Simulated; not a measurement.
In PBEsol (plane waves, PAW), Sr₃BiN in the anti-perovskite structure (Pm-3m) relaxes to a = 5.171 Å. Bi has 12 nearest neighbours from 3.66 Å (cuboctahedral); N has 6 nearest neighbours from 2.59 Å (octahedral). Against the elements it lies at -0.95 eV/atom, with no fitted shifts.

The Kohn–Sham gap is 0.20 eV (direct). The valence maximum lies at Γ and the conduction minimum at Γ. The screened hybrid HSE06 puts the gap at 0.91 eV. Gap from PBEsol with spin–orbit coupling: none (metallic).

The bulk modulus is 47.7 GPa. The relaxed-ion elastic constants in GPa are C11 = 104, C12 = 19.8, C44 = 38.6. The elastic constants imply a Debye temperature near 283 K.

Measured, for comparison: gap (eV) 0.89 [optical gap; temperature not stated; phase assumed; as given in Frank Gäbler, Martin Kirchner, Walter Schnelle et al., Zeitschrift für anorganische und allgemeine Chemie (2004), doi:10.1002/zaac.200400256] against 0.20 (0.00 with spin–orbit coupling); HSE06 0.91. The calculation is for a static lattice.

The first step of the workflow began from a Materials Project structure, measured or hypothetical; the Crystallography Open Database copy checked does not list it. Whether it is the stable phase at ambient conditions was not checked. Symmetry was held in the PBEsol relaxation; its stability against distortions is not shown here. The references are the lowest solids computed at this level, not always the standard phases (solids in place of the gases). Spin–orbit coupling is left out wherever it is not named.

Potentials: the later of the program's two PAW sets.
